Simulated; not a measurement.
# AlBHF (triplet): one geometry, many settings at a displaced geometry (v2)

What do other methods and options give for AlBHF (triplet) at this geometry, and how long do they take?

Method: the settings change from run to run; program: unnamed code, Gaussian basis.

26 further runs of the same task are left out: 9 that didn't finish, 17 set aside as unsound or not needed.

### 1 The system

The geometry is a PBE0/def2-TZVP stationary point (not a proven minimum) with its atoms shifted at random (size 0.100 Å).

4 atoms, charge 0, spin multiplicity 3.

Atoms are counted from 1 here; the program's logs count them from 0.

Bond lengths: Al1–B2 2.108 Å, B2–F3 1.355 Å, B2–H4 1.128 Å. Angles: Al1–B2–F3 124.4°, Al1–B2–H4 111.7°, F3–B2–H4 121.5°.

Coordinates:

```xyz
4
AlBFH
Al    0.0599   -0.0675    1.4235
B    -0.1049    0.5399   -0.5881
F    -0.0283   -0.2990   -1.6497
H     0.0548    1.6507   -0.7019
```

### 2 CCSD on ROHF/STO-3G

in.yaml

```yaml
crystal:
  periodic: [false, false, false]
  atoms:
    - {symbol: Al, position_ang: [0.059938, -0.067461, 1.423498]}
    - {symbol: B, position_ang: [-0.104937, 0.539856, -0.588135]}
    - {symbol: F, position_ang: [-0.028316, -0.298973, -1.649735]}
    - {symbol: H, position_ang: [0.054792, 1.650719, -0.701941]}
basis:
  gaussian: {orbitals: STO-3G, point_charges: [{charge: -1.00, position_ang: [4.211, -0.431, -0.736]}]}
magnetization: {spin_polarized: false, initial_magnetization: 2}
correlation: {method: ccsd, electrons: outside_noble_gas}
scf: {omitted_lower_state_checks: [cluster_reference]}
```

On the command line:

```bash
dft run in.yaml --threads 1 --pin off --events-out ev --progress --plain --max-ram 2393MiB
```

Standard output, cut to the lines that bear on the results:

```text
Functional definition: HF
  name "HF"
  cite "Fock, Z. Phys. 61, 126 (1930) doi:10.1007/BF01340294"
  parent pbe
[...]
242 factors; integrals over basis functions are off by at most 1.0e-4 eV
[...]
mean field -9847.54260217 eV, -361.8905157256 hartree, gradient 9.0e-6 eV, S^2 2.000000; 1 other end points of the search recorded, 0 dependent functions left out
7 core orbitals not correlated: weight in the atoms' cores, before any rotation towards them, 1.000 or more for the frozen orbitals, at most 0.000 for the correlated occupied ones
reference -9847.54260217 eV, -361.8905157256 hartree; 8, 6 occupied and 5, 7 virtual orbitals, 242 factors
second order -1.95650953 eV of doubles, -0.09676946 eV of singles
cycle   1  -2.46820078 eV  change   -4.1e-1 eV  update   9.6e-2
[...]
cycle  14  -2.90496958 eV  change   -1.5e-5 eV  update   1.7e-5
Total energy: -9850.44757175 eV, -361.9972713887 hartree
Checks for a lower state left out: cluster_reference
```

Wall time 0.27 s (1 thread of Arm Neoverse V1, shared host).

From the report: correlation -2.9050 eV; T1 0.043; largest double amplitude 0.15.

### 3 MP2 on ROHF/cc-pVDZ

in.yaml

```yaml
crystal:
  periodic: [false, false, false]
  atoms:
    - {symbol: Al, position_ang: [0.059938, -0.067461, 1.423498]}
    - {symbol: B, position_ang: [-0.104937, 0.539856, -0.588135]}
    - {symbol: F, position_ang: [-0.028316, -0.298973, -1.649735]}
    - {symbol: H, position_ang: [0.054792, 1.650719, -0.701941]}
basis:
  gaussian: {orbitals: cc-pVDZ}
magnetization: {spin_polarized: false, initial_magnetization: 2}
correlation: {method: mp2, electrons: all}
scf: {lower_state_search: off}
```

Same command.

Standard output, cut to the lines that bear on the results:

```text
Functional definition: HF
  name "HF"
  cite "Fock, Z. Phys. 61, 126 (1930) doi:10.1007/BF01340294"
  parent pbe
[...]
484 factors; integrals over basis functions are off by at most 1.2e-3 eV
[...]
mean field -9975.28210960 eV, -366.5848560387 hartree, gradient 5.2e-6 eV, S^2 2.000000; 0 other end points of the search recorded, 0 dependent functions left out
reference -9975.28210960 eV, -366.5848560387 hartree; 15, 13 occupied and 36, 38 virtual orbitals, 484 factors
second order -8.41763332 eV of doubles, -0.04077931 eV of singles
Total energy: -9983.74052223 eV, -366.8956969696 hartree
Checks for a lower state left out: stability, starts, cluster_reference, orbital_swaps, neighbouring_geometries, increment
```

It took 0.36 s on 1 thread of Arm Neoverse V1, shared host.

### 4 HF/STO-3G

Changes to in.yaml since step 3:

```diff
@@ -8,5 +8,6 @@
 basis:
-  gaussian: {orbitals: cc-pVDZ}
-magnetization: {spin_polarized: false, initial_magnetization: 2}
-correlation: {method: mp2, electrons: all}
-scf: {lower_state_search: off}
+  gaussian: {orbitals: STO-3G}
+magnetization: {spin_polarized: true, initial_magnetization: 2}
+hamiltonian: {xc: hf}
+accuracy: high
+output: {forces: true, orbitals: {seedname: orbitals}}
```

Launched as before.

Standard output, cut to the lines that bear on the results:

```text
Functional definition: HF
  name "HF"
  cite "Fock, Z. Phys. 61, 126 (1930) doi:10.1007/BF01340294"
  parent pbe
[...]
350 factors; integrals over basis functions are off by at most 2.6e-8 eV
[...]
mean field -9847.74647349 eV, -361.8980078585 hartree, gradient 1.7e-8 eV, S^2 2.024708; 0 other end points of the search recorded, 0 dependent functions left out
[...]
reference -9847.74647349 eV, -361.8980078585 hartree; 15, 13 occupied and 5, 7 virtual orbitals, 350 factors
Total energy: -9847.74647349 eV, -361.8980078585 hartree
Atom 0 at     0.059938    -0.067461     1.423498 Å, force    -0.135133     0.475080    -1.934644 eV/Å
Atom 1 at    -0.104937     0.539856    -0.588135 Å, force     0.002645    -1.390290     1.547156 eV/Å
Atom 2 at    -0.028316    -0.298973    -1.649735 Å, force    -0.007690    -0.237313     0.271292 eV/Å
Atom 3 at     0.054792     1.650719    -0.701941 Å, force     0.140178     1.152524     0.116196 eV/Å
Dipole moment:     0.060313    -0.249518     1.119550 e Å
```

Wall time 0.27 s (1 thread of Arm Neoverse V1, shared host).

From the report: ⟨S²⟩ of the determinant 2.025 (pure triplet: 2.00).

### 5 CCSD(T) on UHF/def2-mTZVP

Changes to in.yaml since step 4:

```diff
@@ -8,6 +8,6 @@
 basis:
-  gaussian: {orbitals: STO-3G}
+  gaussian: {orbitals: def2-mTZVP}
 magnetization: {spin_polarized: true, initial_magnetization: 2}
-hamiltonian: {xc: hf}
-accuracy: high
-output: {forces: true, orbitals: {seedname: orbitals}}
+hamiltonian: {pseudopotentials: {relativity: scalar}}
+correlation: {method: ccsd_t, electrons: outside_noble_gas, diis_vectors: 4}
+scf: {omitted_lower_state_checks: [cluster_reference]}
```

Same command.

Standard output, cut to the lines that bear on the results:

```text
Functional definition: HF
  name "HF"
  cite "Fock, Z. Phys. 61, 126 (1930) doi:10.1007/BF01340294"
  parent pbe
[...]
549 factors; integrals over basis functions are off by at most 1.0e-3 eV
[...]
mean field -9989.81108630 eV, -367.1187860842 hartree, gradient 2.3e-6 eV, S^2 2.013445; 6 other end points of the search recorded, 0 dependent functions left out
7 core orbitals not correlated: weight in the atoms' cores, before any rotation towards them, 1.000 or more for the frozen orbitals, at most 0.000 for the correlated occupied ones
reference -9989.81108630 eV, -367.1187860842 hartree; 8, 6 occupied and 48, 50 virtual orbitals, 549 factors
second order -8.10544055 eV of doubles, -0.00000000 eV of singles
cycle   1  -8.22731062 eV  change   -1.2e-1 eV  update   9.7e-2
[...]
cycle  17  -8.66282940 eV  change   -6.9e-6 eV  update   9.5e-6
perturbative correction -0.29234263 eV, -0.0107433935 hartree
Total energy: -9998.76625832 eV, -367.4478825862 hartree
Relativity: scalar
Checks for a lower state left out: cluster_reference
```

It took 4.1 s on 1 thread of Arm Neoverse V1, shared host.

From the report: ⟨S²⟩ of the determinant 2.013 (pure triplet: 2.00); correlation -8.9552 eV; T1 0.036; largest double amplitude 0.10.

### 6 NEVPT2(14,8)/STO-3G

in.yaml

```yaml
crystal:
  periodic: [false, false, false]
  atoms:
    - {symbol: Al, position_ang: [0.059938, -0.067461, 1.423498]}
    - {symbol: B, position_ang: [-0.104937, 0.539856, -0.588135]}
    - {symbol: F, position_ang: [-0.028316, -0.298973, -1.649735]}
    - {symbol: H, position_ang: [0.054792, 1.650719, -0.701941]}
basis:
  gaussian: {orbitals: STO-3G}
magnetization: {spin_polarized: false, initial_magnetization: 2}
correlation: {method: sc_nevpt2, electrons: outside_noble_gas, active_space: {window: {electrons: 14, orbitals: 8}, states: [{multiplicity: 3, weights: [1, 1, 0.5, 0.5]}], root: 2}}
```

Same command.

Standard output, cut to the lines that bear on the results:

```text
Functional definition: HF
  name "HF"
  cite "Fock, Z. Phys. 61, 126 (1930) doi:10.1007/BF01340294"
  parent pbe
[...]
341 factors; integrals over basis functions are off by at most 4.5e-8 eV
[...]
mean field -9847.55826595 eV, -361.8910913589 hartree, gradient 3.3e-6 eV, S^2 2.000000; 1 other end points of the search recorded, 0 dependent functions left out
reference -9847.55826595 eV, -361.8910913589 hartree; 15, 13 occupied and 5, 7 virtual orbitals, 341 factors
state -9846.90913310 eV, -361.8672361666 hartree
state -9841.60879926 eV, -361.6724524909 hartree
state -9841.24268348 eV, -361.6589979841 hartree
state -9839.53636025 eV, -361.5962917619 hartree
state -9846.90913310 eV, -361.8672361666 hartree; corrected -9848.92391972 eV, -361.9412782095 hartree
state -9841.60879926 eV, -361.6724524909 hartree; corrected -9843.50818288 eV, -361.7422535515 hartree
state -9841.24268348 eV, -361.6589979841 hartree; corrected -9842.77848440 eV, -361.7154376269 hartree
state -9839.53636025 eV, -361.5962917619 hartree; corrected -9841.25314513 eV, -361.6593824426 hartree
Total energy: -9842.77848440 eV, -361.7154376269 hartree
```

Run time: 0.39 s. Hardware: 1 thread of Arm Neoverse V1, shared host.

From the report: 64 determinants; active occupations (of the averaged states) 2.00, 2.00, 2.00, 1.83, 1.82, 1.67, 1.66, 1.01.

### 7 NEVPT2(2,6)/STO-3G

Changes to in.yaml since step 6:

```diff
@@ -10,2 +10,4 @@
 magnetization: {spin_polarized: false, initial_magnetization: 2}
-correlation: {method: sc_nevpt2, electrons: outside_noble_gas, active_space: {window: {electrons: 14, orbitals: 8}, states: [{multiplicity: 3, weights: [1, 1, 0.5, 0.5]}], root: 2}}
+correlation: {method: sc_nevpt2, electrons: outside_noble_gas, active_space: {window: {electrons: 2, orbitals: 6}, states: [{multiplicity: 3, weights: [1, 1, 0.5, 1]}], root: 3}}
+scf: {lower_state_search: off}
+output: {forces: true}
```

The command is unchanged.

Standard output, cut to the lines that bear on the results:

```text
Functional definition: HF
  name "HF"
  cite "Fock, Z. Phys. 61, 126 (1930) doi:10.1007/BF01340294"
  parent pbe
[...]
341 factors; integrals over basis functions are off by at most 4.5e-8 eV
[...]
mean field -9847.55826595 eV, -361.8910913589 hartree, gradient 3.3e-6 eV, S^2 2.000000; 0 other end points of the search recorded, 0 dependent functions left out
reference -9847.55826595 eV, -361.8910913589 hartree; 15, 13 occupied and 5, 7 virtual orbitals, 341 factors
state -9847.72196351 eV, -361.8971071332 hartree
state -9845.79605573 eV, -361.8263313277 hartree
state -9844.14429166 eV, -361.7656301178 hartree
state -9843.36817126 eV, -361.7371082193 hartree
state -9847.72196351 eV, -361.8971071332 hartree; corrected -9849.54835839 eV, -361.9642259073 hartree
state -9845.79605573 eV, -361.8263313277 hartree; corrected -9847.76896083 eV, -361.8988342528 hartree
state -9844.14429166 eV, -361.7656301178 hartree; corrected -9846.03257710 eV, -361.8350233278 hartree
state -9843.36817126 eV, -361.7371082193 hartree; corrected -9845.28454056 eV, -361.8075334919 hartree
[...]
Total energy: -9845.28454056 eV, -361.8075334919 hartree
Atom 0 at     0.059938    -0.067461     1.423498 Å, force    -0.211239     0.086995    -1.355025 eV/Å
Atom 1 at    -0.104937     0.539856    -0.588135 Å, force     0.687755    -1.617482    -0.500555 eV/Å
Atom 2 at    -0.028316    -0.298973    -1.649735 Å, force    -0.344454    -0.140978     1.410369 eV/Å
Atom 3 at     0.054792     1.650719    -0.701941 Å, force    -0.132063     1.671466     0.445212 eV/Å
Dipole moment:     0.051483    -0.217531     0.817727 e Å
Checks for a lower state left out: stability, starts, cluster_reference, orbital_swaps, neighbouring_geometries, increment
```

Wall time 0.42 s (1 thread of Arm Neoverse V1, shared host).

From the report: 36 determinants; active occupations (of the averaged states) 0.70, 0.57, 0.56, 0.15, 0.01, 0.00.

### 8 MP2 on UHF/def2-SVP

in.yaml

```yaml
crystal:
  periodic: [false, false, false]
  atoms:
    - {symbol: Al, position_ang: [0.059938, -0.067461, 1.423498]}
    - {symbol: B, position_ang: [-0.104937, 0.539856, -0.588135]}
    - {symbol: F, position_ang: [-0.028316, -0.298973, -1.649735]}
    - {symbol: H, position_ang: [0.054792, 1.650719, -0.701941]}
basis:
  gaussian: {orbitals: def2-SVP}
magnetization: {spin_polarized: true, initial_magnetization: 2}
hamiltonian: {pseudopotentials: {relativity: scalar}}
correlation: {method: mp2, electrons: all}
accuracy: high
```

Same command.

Standard output:

```text
Functional definition: HF
  name "HF"
  cite "Fock, Z. Phys. 61, 126 (1930) doi:10.1007/BF01340294"
  parent pbe
  exchange = exact_x
  correlation = 0
1018 factors; integrals over basis functions are off by at most 3.7e-9 eV
mean field evaluation 1: about -9981.4186 eV, gradient 1.6e1 eV
mean field evaluation 2: about -9981.4776 eV, gradient 1.6e1 eV
mean field evaluation 4: about -9983.2435 eV, gradient 2.5e0 eV
mean field evaluation 8: about -9983.4129 eV, gradient 5.7e-1 eV
mean field evaluation 16: about -9983.5003 eV, gradient 5.0e-6 eV
mean field evaluation 32: about -9983.4999 eV, gradient 2.3e-1 eV
mean field -9983.50034230 eV, -366.8868705199 hartree, gradient 8.2e-8 eV, S^2 2.014149; 6 other end points of the search recorded, 0 dependent functions left out
reference -9983.50034230 eV, -366.8868705199 hartree; 15, 13 occupied and 36, 38 virtual orbitals, 1018 factors
second order -8.41272004 eV of doubles, -0.00000000 eV of singles
Total energy: -9991.91306234 eV, -367.1960322791 hartree
Relativity: scalar
```

Run time: 1.2 s. Hardware: 1 thread of Arm Neoverse V1, shared host.

From the report: ⟨S²⟩ of the determinant 2.014 (pure triplet: 2.00).

### 9 CCSD(T)/cc-pVDZ

Changes to in.yaml since step 8:

```diff
@@ -8,6 +8,5 @@
 basis:
-  gaussian: {orbitals: def2-SVP}
+  gaussian: {orbitals: cc-pVDZ}
 magnetization: {spin_polarized: true, initial_magnetization: 2}
-hamiltonian: {pseudopotentials: {relativity: scalar}}
-correlation: {method: mp2, electrons: all}
-accuracy: high
+hamiltonian: {xc: {name: B3LYP}}
+correlation: {method: ccsd_t, electrons: outside_noble_gas, diis_vectors: 1}
```

The command is unchanged.

Standard output, cut to the lines that bear on the results:

```text
Functional definition: B3LYP
  name "B3LYP"
  cite "Stephens, Devlin, Chabalowski & Frisch, J. Phys. Chem. 98, 11623 (1994) doi:10.1021/j100096a001"
  cite "Becke, Phys. Rev. A 38, 3098 (1988) doi:10.1103/PhysRevA.38.3098"
  cite "Lee, Yang & Parr, Phys. Rev. B 37, 785 (1988) doi:10.1103/PhysRevB.37.785"
  cite "Vosko, Wilk & Nusair, Can. J. Phys. 58, 1200 (1980) doi:10.1139/p80-159"
[...]
484 factors; integrals over basis functions are off by at most 1.2e-3 eV
[...]
mean field -10005.46664516 eV, -367.6941172609 hartree, gradient 2.2e-6 eV, S^2 2.005362; 4 other end points of the search recorded, 0 dependent functions left out
7 core orbitals not correlated: weight in the atoms' cores, before any rotation towards them, 1.000 or more for the frozen orbitals, at most 0.000 for the correlated occupied ones
reference -9974.80903499 eV, -366.5674708677 hartree; 8, 6 occupied and 36, 38 virtual orbitals, 484 factors
second order -8.76121677 eV of doubles, -0.32796730 eV of singles
cycle   1  -8.95689809 eV  change    1.2e-1 eV  update   1.0e-1
[...]
cycle  27  -9.35155075 eV  change    1.3e-5 eV  update   1.5e-5
perturbative correction -0.28887809 eV, -0.0106160742 hartree
Total energy: -9984.44946384 eV, -366.9217500931 hartree
```

Run time: 5.5 s. Hardware: 1 thread of Arm Neoverse V1, shared host.

From the report: ⟨S²⟩ of the determinant 2.005 (pure triplet: 2.00); correlation -9.6404 eV; T1 0.020; largest double amplitude 0.10. The orbitals are Kohn-Sham ones, so correlation energy and T1 don't compare with those on Hartree-Fock orbitals.

### 10 MRCISD+Q(8,5)/6-31G

in.yaml

```yaml
crystal:
  periodic: [false, false, false]
  atoms:
    - {symbol: Al, position_ang: [0.059938, -0.067461, 1.423498]}
    - {symbol: B, position_ang: [-0.104937, 0.539856, -0.588135]}
    - {symbol: F, position_ang: [-0.028316, -0.298973, -1.649735]}
    - {symbol: H, position_ang: [0.054792, 1.650719, -0.701941]}
basis:
  gaussian: {orbitals: 6-31G}
magnetization: {spin_polarized: false, initial_magnetization: 2}
correlation: {method: fic_mrcisd_q, electrons: outside_noble_gas, active_space: {window: {electrons: 8, orbitals: 5}}}
scf: {lower_state_search: light}
```

The command is unchanged.

Standard output, cut to the lines that bear on the results:

```text
Functional definition: HF
  name "HF"
  cite "Fock, Z. Phys. 61, 126 (1930) doi:10.1007/BF01340294"
  parent pbe
[...]
371 factors; integrals over basis functions are off by at most 2.1e-4 eV
[...]
mean field -9973.66044356 eV, -366.5252609111 hartree, gradient 4.6e-6 eV, S^2 2.000000; 4 other end points of the search recorded, 0 dependent functions left out
reference -9973.66044356 eV, -366.5252609111 hartree; 15, 13 occupied and 18, 20 virtual orbitals, 371 factors
state -9973.66110306 eV, -366.5252851473 hartree
contracted CI cycle   1: correlation 0.00000000 eV, 0.0000000000 hartree, residual 2.27e1 eV
contracted CI cycle   2: correlation -4.99139377 eV, -0.1834303378 hartree, residual 3.72e0 eV
contracted CI cycle   3: correlation -5.21575414 eV, -0.1916754294 hartree, residual 1.19e0 eV
contracted CI cycle   4: correlation -5.23692102 eV, -0.1924532976 hartree, residual 3.39e-1 eV
contracted CI cycle   5: correlation -5.23909170 eV, -0.1925330688 hartree, residual 9.60e-2 eV
contracted CI cycle   6: correlation -5.23925499 eV, -0.1925390697 hartree, residual 3.48e-2 eV
contracted CI cycle   7: correlation -5.23927384 eV, -0.1925397622 hartree, residual 1.29e-2 eV
contracted CI cycle   8: correlation -5.23927645 eV, -0.1925398583 hartree, residual 5.34e-3 eV
contracted CI cycle   9: correlation -5.23927698 eV, -0.1925398779 hartree, residual 2.33e-3 eV
contracted CI cycle  10: correlation -5.23927710 eV, -0.1925398821 hartree, residual 1.05e-3 eV
state -9973.66110306 eV, -366.5252851473 hartree; corrected -9979.34127982 eV, -366.7340277929 hartree
WARN: 3 active orbitals are nearly empty or full. The corrections depend on them more than the energy does, and are more stable in an active space without them
Total energy: -9979.34127982 eV, -366.7340277929 hartree
```

Run time: 1.5 s. Hardware: 1 thread of Arm Neoverse V1, shared host.

From the report: 25 determinants; active occupations 2.00, 2.00, 2.00, 1.00, 1.00. The report marks this result as in doubt.

### 11 The runs in one table

Where basis and cores are those of an earlier UCCSDT(Q)/cc-pVDZ run (-9984.5697 eV), and the state is the same kind, the miss against it is given. † marks a result that the program doubts.

| level | correlated | functions | energy (eV) | from UCCSDT(Q) (meV) | time |
| --- | --- | --- | --- | --- | --- |
| CCSD on ROHF/STO-3G (beside a point charge) | outside noble gas | 20 | -9850.4476 |  | 0.27 s |
| MP2 on ROHF/cc-pVDZ | all | 51 | -9983.7405 |  | 0.36 s |
| HF/STO-3G |  | 20 | -9847.7465 |  | 0.27 s |
| CCSD(T) on UHF/def2-mTZVP (relativity set) | outside noble gas | 63 | -9998.7663 |  | 4.1 s |
| NEVPT2(14,8)/STO-3G (excited root 2 of an average) | outside noble gas | 20 | -9842.7785 |  | 0.39 s |
| NEVPT2(2,6)/STO-3G (excited root 3 of an average) | outside noble gas | 20 | -9845.2845 |  | 0.42 s |
| MP2 on UHF/def2-SVP (relativity set) | all | 51 | -9991.9131 |  | 1.2 s |
| CCSD(T)/cc-pVDZ (on B3LYP orbitals) | outside noble gas | 51 | -9984.4495 | 120.2 | 5.5 s |
| MRCISD+Q(8,5)/6-31G † | outside noble gas | 33 | -9979.3413 |  | 1.5 s |

### 12 Results

```
quantity                                                value
    runs                                                    9
quickest  CCSD on ROHF/STO-3G (beside a point charge), 0.27 s
 slowest           CCSD(T)/cc-pVDZ (on B3LYP orbitals), 5.5 s
```

What this shows: Total energies in different bases, with other cores or another treatment of relativity can't be set against each other. CCSD(T)/cc-pVDZ (on B3LYP orbitals) took 20 times as long as CCSD on ROHF/STO-3G (beside a point charge); the jobs differ in more than the method. Cores frozen from Kohn-Sham orbitals shift the total energy.
